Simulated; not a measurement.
# BSiH (singlet): inputs that go wrong at angle Si1–B2–H3 = 140.1°

3 inputs are run for BSiH (singlet) as typed; the log has to tell whether the result can be used and what must change.

Method: the settings change from run to run; program: unnamed code, Gaussian basis.

11 further runs of the same task are left out: 1 for a mislabelled method, 6 that didn't finish, 4 set aside as unsound or not needed.

### Step 1. The system

The geometry derives from a PBE0/def2-TZVP stationary point (not a proven minimum). One angle is set to the value named; bond lengths are kept.

3 atoms, charge 0, spin multiplicity 1.

Atoms are counted from 1 here; the program's logs count them from 0.

Bond lengths: Si1–B2 1.895 Å, B2–H3 1.186 Å. Angles: Si1–B2–H3 140.1°.

### Step 2. Attempt 1

in.yaml reads:

```yaml
crystal:
  periodic: [false, false, false]
  atoms:
    - {symbol: Si, position_ang: [0.181297, 0.000000, 0.555782]}
    - {symbol: B, position_ang: [-0.465328, 0.000000, -1.225640]}
    - {symbol: H, position_ang: [-0.060676, 0.000000, -2.340437]}
basis:
  gaussian: {orbitals: def2-TZVP}
magnetization: {spin_polarized: false}
correlation: {method: mrci, electrons: valence, diis_vectors: 2}
```

The run is started by

```console
dft run in.yaml --threads 1 --pin off --events-out ev --progress --plain --max-ram 2393MiB
```

The log of the run:

```text
Error: YAML parse error: error: line 10 column 23: unknown variant `mrci`, expected one of mp2, rpa, ccsd, ccsd_t, bccd, bccd_t, ccsdt, ccsdt_q, ccsdt_q_b, ccsdtq, fci, sc_nevpt2, fic_nevpt4_sd, fic_mrcisd_q, fic_mrcisd_q_relaxed
  --> <input>:10:23
   |
 8 |   gaussian: {orbitals: def2-TZVP}
 9 | magnetization: {spin_polarized: false}
10 | correlation: {method: mrci, electrons: valence, diis_vectors: 2}
   |                       ^ unknown variant `mrci`, expected one of mp2, rpa, ccsd, ccsd_t, bccd, bccd_t, ccsdt, ccsdt_q, ccsdt_q_b, ccsdtq, fci, sc_nevpt2, fic_nevpt4_sd, fic_mrcisd_q, fic_mrcisd_q_relaxed
```

It took 0.03 s on 1 thread of AMD EPYC 9R45, shared host.

What is wrong: The run was refused. The method's name isn't one that the program knows. To mend it, name one from the list in the message.

### Step 3. Attempt 2

in.yaml reads:

```yaml
crystal:
  periodic: [false, false, false]
  atoms:
    - {symbol: Si, position_ang: [0.181297, 0.000000, 0.555782]}
    - {symbol: B, position_ang: [-0.465328, 0.000000, -1.225640]}
    - {symbol: H, position_ang: [-0.060676, 0.000000, -2.340437]}
basis:
  gaussian: {orbitals: 6-31G, fitting: {mean_field: def2-universal-jkfit}}
hamiltonian: {xc: r2scan}
correlation: {method: fic_mrcisd_q, electrons: valence, active_space: {window: {electrons: 2, orbitals: 2}}}
scf: {lower_state_search: off}
```

Launched as before.

The log of the run:

```text
Error: invalid value for `correlation.active_space`: it starts from restricted Hartree–Fock orbitals; set hamiltonian.xc: hf without magnetization.spin_polarized
```

Wall time 0.03 s (1 thread of AMD EPYC 9R45, shared host).

Diagnosis: The run was refused. An active space is asked on a functional's orbitals. Fix: start from Hartree-Fock.

### Step 4. Attempt 3

in.yaml reads:

```yaml
crystal:
  periodic: [false, false, false]
  atoms:
    - {symbol: Si, position_ang: [0.181297, 0.000000, 0.555782]}
    - {symbol: B, position_ang: [-0.465328, 0.000000, -1.225640]}
    - {symbol: H, position_ang: [-0.060676, 0.000000, -2.340437]}
basis:
  gaussian: {orbitals: 6-31G}
correlation: {active_space: {window: {electrons: 2, orbitals: 200}}}
```

Launched as before.

The log of the run:

```text
Functional definition: HF
  name "HF"
  cite "Fock, Z. Phys. 61, 126 (1930) doi:10.1007/BF01340294"
  parent pbe
  exchange = exact_x
  correlation = 0
298 factors; integrals over basis functions are off by at most 2.5e-4 eV
mean field evaluation 1: about -8543.4093 eV, gradient 8.2e0 eV
mean field evaluation 2: about -8543.4096 eV, gradient 8.2e0 eV
mean field evaluation 4: about -8543.9255 eV, gradient 9.1e-1 eV
mean field evaluation 8: about -8543.9484 eV, gradient 7.0e-2 eV
mean field evaluation 16: about -8539.6159 eV, gradient 8.0e0 eV
mean field evaluation 32: about -8543.9097 eV, gradient 2.0e-1 eV
mean field evaluation 64: about -8543.9055 eV, gradient 2.9e-2 eV
mean field -8543.94852550 eV, -313.9843170157 hartree, gradient 2.0e-6 eV, S^2 0.000000; 7 other end points of the search recorded, 0 dependent functions left out
reference -8543.94852550 eV, -313.9843170157 hartree; 10, 10 occupied and 14, 14 virtual orbitals, 298 factors
Error: 2 electrons in 200 orbitals form no window around the highest filled level of the reference
```

Run time: 0.12 s. Hardware: 1 thread of AMD EPYC 9R45, shared host.

What is wrong: The run stopped with an error. The active window can't be built from these electrons and orbitals. Fix: choose counts that fit the spin, the electrons and the basis.

### Step 5. Summary

```tsv
attempt	level	ended	cause	time
1	'mrci'/def2-TZVP	refused	the method's name isn't one that the program knows	0.03 s
2	MRCISD+Q(2,2)/6-31G	refused	an active space is asked on a functional's orbitals	0.03 s
3	CASSCF(2,200)/6-31G	stopped by an error	the active window can't be built from these electrons and orbitals	0.12 s
```

2 refused, 1 stopped by an error.
